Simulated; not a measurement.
SnTe (rock salt): measured values beside static-lattice DFT from the program (plane waves, PAW), each functional on its own relaxed cell.

Basis and source of the measured values:
- a, V: room temperature; as given in Ayanesh Maiti, Ankita Singh, Kartik K. Iyer et al., Applied Physics Letters (2022), arXiv:2109.01420
- B₀, K_Hill, G_Hill: temperature not stated; as given in Cormac Toher, Corey Oses, Jose J. Plata et al., Physical Review Materials (2017), arXiv:1611.05714
- gap: bulk gap, ARPES or transport; rounded; 0 K or low temperature; 4 K; as given in Yoichi Ando, Journal of the Physical Society of Japan (2013), arXiv:1304.5693
- C11, C12, C44: temperature not stated; as given in arXiv:1811.08464
- ΔH_f: room temperature; 298 K; as given in Amanda Wang, Ryan Kingsbury, Matthew McDermott et al., Scientific Reports (2021), doi:10.1038/s41598-021-94550-5

| quantity | measured | LDA | PBEsol | r²SCAN |
|---|---|---|---|---|
| a (Å) | 6.316 | ___ | 6.288 | 6.374 |
| V (Å³/atom) | 31.50 | ___ | 31.08 | 32.37 |
| B₀ (GPa) | 37.8 | ___ | 47.2 | 43.8 |
| gap (eV) | 0.30 | ___ | 0.00 | 0.14 |
| K_Hill (GPa) | 37.8 | ___ | 46.9 | 44.5 |
| G_Hill (GPa) | 20.8 | ___ | 29.4 | 30.5 |
| C11 (GPa) | 109 | ___ | 136 | 126 |
| C12 (GPa) | 2.1 | ___ | 2.6 | 3.7 |
| C44 (GPa) | 9.7 | ___ | 15.7 | 18.4 |
| ΔH_f (eV/atom) | -0.31 | ___ | -0.28 | -0.26 |

Problem. Some entries are withheld; supply them.

Solution. 
- a (Å), LDA: 6.236
- V (Å³/atom), LDA: 30.31
- B₀ (GPa), LDA: 50.5
- gap (eV), LDA: 0.00
- K_Hill (GPa), LDA: 50.1
- G_Hill (GPa), LDA: 31.0
- C11 (GPa), LDA: 144
- C12 (GPa), LDA: 3.1
- C44 (GPa), LDA: 16.5
- ΔH_f (eV/atom), LDA: -0.27

Where the basis is not the static lattice, differences also hold thermal and zero-point effects, which the calculations leave out.

Unstable at this level: SnTe, rock salt with r²SCAN. All cells were relaxed under the symmetry of their starts (and spin orders); stability against distortions was not tested throughout. Scalar-relativistic: spin–orbit coupling is off unless named, which matters more the heavier the elements.

Potentials: the later of the program's two PAW sets.

The program is a plane-wave DFT code.

Formation energies count from the lowest solids of the elements computed at the same level, not from gases.
